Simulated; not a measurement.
# C₂H₆Si (SMILES C=C[SiH3]): functionals against CCSD(T) at one geometry

Aim: energy, forces and dipole at a structure displaced at random from a GFN2-xTB minimum, from CCSD(T) and from density functionals.

Method: single points in def2-TZVPP; program: unnamed code, Gaussian basis.

Correlated methods freeze the cores.

### 1 Where the work starts

SMILES `C=C[SiH3]`, 9 atoms, charge 0, spin multiplicity 1.

Atoms are counted from 1 here; the program's logs count them from 0.

Bond lengths: C1–C2 1.355 Å, C1–H4 1.073 Å, C1–H5 1.063 Å, C2–Si3 1.863 Å, C2–H6 1.094 Å, Si3–H7 1.476 Å, Si3–H8 1.443 Å, Si3–H9 1.479 Å. Angles: C2–C1–H4 119.7°, C2–C1–H5 122.4°, H4–C1–H5 117.9°, C1–C2–Si3 126.3°, C1–C2–H6 114.3°, Si3–C2–H6 119.4°, C2–Si3–H7 107.7°, C2–Si3–H8 109.0°, C2–Si3–H9 109.2°, H7–Si3–H8 110.0°, H7–Si3–H9 110.1°, H8–Si3–H9 110.8°.

Coordinates:

```
C    -0.7305    0.8967   -1.0659
C    -0.0731    0.6705    0.0973
Si    0.5577   -0.9731    0.7062
H    -0.9250    0.0797   -1.7332
H    -1.0609    1.8652   -1.3552
H     0.0731    1.5623    0.7131
H     2.0212   -0.8610    0.8655
H     0.2449   -1.9884   -0.2704
H    -0.0727   -1.2838    2.0080
```

### 2 CCSD(T)/def2-TZVPP

Contents of run/in.yaml:

```yaml
crystal:
  periodic: [false, false, false]
  atoms:
    - {symbol: C, position_ang: [-0.730500, 0.896700, -1.065900]}
    - {symbol: C, position_ang: [-0.073100, 0.670500, 0.097300]}
    - {symbol: Si, position_ang: [0.557700, -0.973100, 0.706200]}
    - {symbol: H, position_ang: [-0.925000, 0.079700, -1.733200]}
    - {symbol: H, position_ang: [-1.060900, 1.865200, -1.355200]}
    - {symbol: H, position_ang: [0.073100, 1.562300, 0.713100]}
    - {symbol: H, position_ang: [2.021200, -0.861000, 0.865500]}
    - {symbol: H, position_ang: [0.244900, -1.988400, -0.270400]}
    - {symbol: H, position_ang: [-0.072700, -1.283800, 2.008000]}
basis:
  gaussian: {orbitals: def2-TZVPP}
correlation: {method: ccsd_t}
output: {forces: true}
```

The command line of these runs was not kept.

The program printed, cut to the lines that bear on the results:

```text
Functional definition: HF
  name "HF"
  cite "Fock, Z. Phys. 61, 126 (1930) doi:10.1007/BF01340294"
  parent pbe
[...]
1075 factors; integrals over basis functions are off by at most 9.3e-4 eV
[...]
mean field -10018.49490569 eV, -368.1728970045 hartree, gradient 2.3e-6 eV, S^2 0.000000; 0 other end points of the search recorded, 0 dependent functions left out; unrestricted orbitals would lower it
7 core orbitals not correlated: weight in the atoms' cores, before any rotation towards them, 1.000 or more for the frozen orbitals, at most 0.000 for the correlated occupied ones
reference -10018.49490569 eV, -368.1728970045 hartree; 9, 9 occupied and 172, 172 virtual orbitals, 1075 factors
second order -12.43239081 eV of doubles, -0.00000000 eV of singles
cycle   1  -13.11591570 eV  change   -6.8e-1 eV  update   8.1e-2
[...]
cycle   9  -13.58339835 eV  change    3.6e-6 eV  update   8.0e-6
perturbative correction -0.55727406 eV, -0.0204794439 hartree
[...]
working
Total energy: -10032.63557811 eV, -368.6925571307 hartree
Atom 0 at    -0.730500     0.896700    -1.065900 Å, force     0.671758    -0.870596     0.902281 eV/Å
Atom 1 at    -0.073100     0.670500     0.097300 Å, force    -0.435234     0.738416    -0.352592 eV/Å
Atom 2 at     0.557700    -0.973100     0.706200 Å, force     0.065059     0.722711     0.284657 eV/Å
Atom 3 at    -0.925000     0.079700    -1.733200 Å, force    -0.160318    -0.257149    -0.394407 eV/Å
Atom 4 at    -1.060900     1.865200    -1.355200 Å, force    -0.243043     0.673751    -0.203365 eV/Å
Atom 5 at     0.073100     1.562300     0.713100 Å, force     0.101014    -0.206198     0.064803 eV/Å
Atom 6 at     2.021200    -0.861000     0.865500 Å, force     0.107174    -0.128276     0.113021 eV/Å
Atom 7 at     0.244900    -1.988400    -0.270400 Å, force    -0.165312    -0.575968    -0.461954 eV/Å
Atom 8 at    -0.072700    -1.283800     2.008000 Å, force     0.058902    -0.096691     0.047555 eV/Å
Dipole moment:    -0.049390     0.077065    -0.050074 e Å
```

Wall time 1.7 min (4 threads, shared host); peak memory 3.8 GiB.

### 3 PBE0-D4/def2-TZVPP

Edit run/in.yaml of step 2 so:

```diff
@@ -14,3 +14,3 @@
   gaussian: {orbitals: def2-TZVPP}
-correlation: {method: ccsd_t}
-output: {forces: true}
+hamiltonian: {xc: pbe0, dispersion: d4}
+output: {forces: true, orbitals: {seedname: orbitals}}
```

The log in run was not kept; the run's report gives a total energy of -10043.550750 eV.

Wall time 1.8 s (4 threads, shared host); peak memory 0.36 GiB.

### 4 wB97M-V/def2-TZVPP

Edit run/in.yaml of step 3 so:

```diff
@@ -14,3 +14,3 @@
   gaussian: {orbitals: def2-TZVPP}
-hamiltonian: {xc: pbe0, dispersion: d4}
-output: {forces: true, orbitals: {seedname: orbitals}}
+hamiltonian: {xc: {name: wB97M-V}}
+output: {forces: true}
```

The program printed, cut to the lines that bear on the results:

```text
Functional definition: wB97M-V
  name "wB97M-V"
  cite "Mardirossian & Head-Gordon, J. Chem. Phys. 144, 214110 (2016) doi:10.1063/1.4952647"
  cite "Becke, J. Chem. Phys. 107, 8554 (1997) doi:10.1063/1.475007"
  cite "Vydrov & Van Voorhis, J. Chem. Phys. 133, 244103 (2010) doi:10.1063/1.3521275"
  # Of w^i u^j: cxij and so on, Table III.
[...]
  gx(w, u) = 1 - cx + cx01*u + cx10*w
  gss(w, u) = css00 + css04*u^4 + css10*w + css20*w^2 + css43*w^4*u^3
  gos(w, u) = cos00 + cos10*w + (cos20 + cos21*u)*w^2 + (cos60 + cos61*u)*w^6
[...]
      + integral(e_c_pw_mod_opposite_spin*gos(b97_w_opposite, b97_u_opposite)) + vv10(b, c)
1005 factors; their error is unknown
256 factors; integrals over basis functions are off by at most 1.0e-5 eV
[...]
Total energy: -10047.59821821 eV, -369.2424240124 hartree
Atom 0 at    -0.730500     0.896700    -1.065900 Å, force     1.077384    -1.021208     1.607445 eV/Å
Atom 1 at    -0.073100     0.670500     0.097300 Å, force    -0.805279     0.796444    -1.027732 eV/Å
Atom 2 at     0.557700    -0.973100     0.706200 Å, force     0.028176     0.786537     0.238415 eV/Å
Atom 3 at    -0.925000     0.079700    -1.733200 Å, force    -0.146243    -0.223387    -0.353657 eV/Å
Atom 4 at    -1.060900     1.865200    -1.355200 Å, force    -0.219982     0.626039    -0.173159 eV/Å
Atom 5 at     0.073100     1.562300     0.713100 Å, force     0.093725    -0.252094     0.031714 eV/Å
Atom 6 at     2.021200    -0.861000     0.865500 Å, force     0.032876    -0.124673     0.103638 eV/Å
Atom 7 at     0.244900    -1.988400    -0.270400 Å, force    -0.148823    -0.515047    -0.409891 eV/Å
Atom 8 at    -0.072700    -1.283800     2.008000 Å, force     0.088166    -0.072611    -0.016773 eV/Å
Dipole moment:    -0.052139     0.081815    -0.053772 e Å
```

It took 4.9 s on 4 threads, shared host; peak memory 0.48 GiB.

### 5 r2SCAN-D4/def2-TZVPP

Edit run/in.yaml of step 4 so:

```diff
@@ -14,3 +14,3 @@
   gaussian: {orbitals: def2-TZVPP}
-hamiltonian: {xc: {name: wB97M-V}}
+hamiltonian: {xc: r2scan, dispersion: d4}
 output: {forces: true}
```

The log in run was not kept; the run's report gives a total energy of -10047.441755 eV.

It took 2.5 s on 4 threads, shared host; peak memory 0.21 GiB.

### 6 PBE-D4/def2-TZVPP

Edit run/in.yaml of step 5 so:

```diff
@@ -14,3 +14,3 @@
   gaussian: {orbitals: def2-TZVPP}
-hamiltonian: {xc: r2scan, dispersion: d4}
+hamiltonian: {xc: pbe, dispersion: d4}
 output: {forces: true}
```

The log in run was not kept; the run's report gives a total energy of -10042.393151 eV.

It took 1.1 s on 4 threads, shared host; peak memory 0.19 GiB.

### 7 revPBE-D4/def2-TZVPP

Edit run/in.yaml of step 6 so:

```diff
@@ -14,3 +14,3 @@
   gaussian: {orbitals: def2-TZVPP}
-hamiltonian: {xc: pbe, dispersion: d4}
+hamiltonian: {xc: {name: revPBE}, dispersion: d4}
 output: {forces: true}
```

The log in run was not kept; the run's report gives a total energy of -10047.769150 eV.

Wall time 1.2 s (4 threads, shared host); peak memory 0.19 GiB.

### 8 BHLYP-D4/def2-TZVPP

Edit run/in.yaml of step 7 so:

```diff
@@ -14,3 +14,3 @@
   gaussian: {orbitals: def2-TZVPP}
-hamiltonian: {xc: {name: revPBE}, dispersion: d4}
+hamiltonian: {xc: {name: BHLYP}, dispersion: d4}
 output: {forces: true}
```

The log in run was not kept; the run's report gives a total energy of -10048.454042 eV.

Run time: 1.9 s. Hardware: 4 threads, shared host; peak memory 0.39 GiB.

### 9 Comparison

```
   method  RMS force component (eV/Å)  RMS error against CCSD(T) (eV/Å)  angle to CCSD(T) forces (°)  dipole (D)
  CCSD(T)                       0.429                         reference                    reference        0.50
  PBE0-D4                       0.597                             0.222                         16.6        0.54
  wB97M-V                       0.579                             0.221                         18.8        0.53
r2SCAN-D4                       0.545                             0.166                         14.2        0.54
   PBE-D4                       0.550                             0.173                         14.6        0.53
revPBE-D4                       0.530                             0.155                         14.2        0.54
 BHLYP-D4                       0.635                             0.314                         26.2        0.51
```

Energy less the free neutral atoms in their ground states at the same level (atoms from separate runs):

Differences are taken before rounding.

```
      method                    rung  energy less atoms (kJ/mol)  from CCSD(T) (kJ/mol)
      PBE-D4                     GGA                     -3252.0                  -91.0
   revPBE-D4                     GGA                     -3196.2                  -35.3
   r2SCAN-D4                meta-GGA                     -3229.4                  -68.4
     PBE0-D4                  hybrid                     -3222.1                  -61.2
    BHLYP-D4                  hybrid                     -3177.2                  -16.2
     wB97M-V  range-separated hybrid                     -3235.9                  -74.9
Hartree-Fock            wavefunction                     -2463.4                 +697.6
         MP2            wavefunction                     -3168.6                   -7.7
        CCSD            wavefunction                     -3124.4                  +36.6
     CCSD(T)            wavefunction                     -3160.9                      0
```

Cost and force error (times from a shared host):

```
   method     time  RMS force error (eV/Å)
  CCSD(T)  1.7 min                       0
  PBE0-D4    1.8 s                   0.222
  wB97M-V    4.9 s                   0.221
r2SCAN-D4    2.5 s                   0.166
   PBE-D4    1.1 s                   0.173
revPBE-D4    1.2 s                   0.155
 BHLYP-D4    1.9 s                   0.314
```

### 10 What came out

| quantity | value |
| --- | --- |
| energy less free atoms, CCSD(T)/def2-TZVPP | -3160.9 kJ/mol |
| RMS force component | 0.429 to 0.635 eV/Å over the methods |
| RMS force error | PBE0-D4 0.222, wB97M-V 0.221, r2SCAN-D4 0.166, PBE-D4 0.173, revPBE-D4 0.155, BHLYP-D4 0.314 eV/Å |
| HOMO and LUMO, PBE0-D4 | -7.84 and -0.52 eV |
| T1 diagnostic | 0.012 |

Against CCSD(T) the functionals' energies less atoms differ by -91.0 to -16.2 kJ/mol, PBE-D4 by -91.0 kJ/mol. CCSD(T) in triple zeta still lacks some correlation energy of the bonds, so part of these gaps is its own basis error and they don't rank the functionals. For forces revPBE-D4 does best and BHLYP-D4 worst. Frozen-core CCSD(T) forces in triple zeta carry basis errors of their own, and this is one geometry, so small gaps rank nothing. The restricted Hartree–Fock reference is unstable towards an unrestricted one at one or more of these structures.
